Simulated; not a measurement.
Total density of states per atom from LDA in a plane-wave PAW code, in 0.25 eV bins, energy from the Fermi level:

(E (eV), states/eV/atom): (-7.85, 0.43); (-7.60, 0.57); (-7.35, 0.35); (-7.10, 0.28); (-6.85, 0.23); (-6.60, 0.20); (-6.35, 0.17); (-6.10, 0.15); (-5.85, 0.13); (-5.60, 0.11); (-5.35, 0.10); (-5.10, 0.09); (-4.85, 0.08); (-4.60, 0.13); (-4.35, 0.55); (-4.10, 0.58); (-3.85, 0.51); (-3.60, 0.53); (-3.35, 0.59); (-3.10, 0.73); (-2.85, 0.70); (-2.60, 0.67); (-2.35, 0.64); (-2.10, 0.60); (-1.85, 0.57); (-1.60, 0.54); (-1.35, 0.39); (-1.10, 0.26); (-0.85, 0.18); (-0.60, 0.12); (-0.35, 0.07); (-0.10, 0.02); (0.15, 0.01); (0.40, 0.04); (0.65, 0.17); (0.90, 0.31); (1.15, 0.45); (1.40, 0.62); (1.65, 0.88); (1.90, 0.72); (2.15, 0.50); (2.40, 0.44); (2.65, 0.50); (2.90, 0.50); (3.15, 0.44); (3.40, 0.81); (3.65, 0.82); (3.90, 0.59); (4.15, 0.52); (4.40, 0.54); (4.65, 0.72)

**Question.** Which of these materials gives this?
A. C, diamond
B. Ge, diamond
C. KAlH4, I4_1/a (K on 4b, H on 16f, Al on 4a)
D. Na4Ge2PbS6, C2 (Pearson symbol mS26)

**Answer.** B, Ge, diamond. Within 0.5 eV of the Fermi level: Ge 4p 82 %, Ge 4s 16 %. Projections are on Löwdin-orthogonalised atomic valence shells; empty p or d shells of many metals are not among them.

Space group Fd-3m (diamond). Symmetry was held in the LDA relaxation. The measured gap is 0.79 eV (static lattice; measured zero-point renormalisation of 52 meV added back; as given in Anna Miglio, Véronique Brousseau-Couture, Emile Godbout et al., npj Computational Materials (2020), arXiv:2011.12765), which this level misses. Spin–orbit coupling is left out wherever it is not named.

Potentials: the later of the program's two PAW sets.
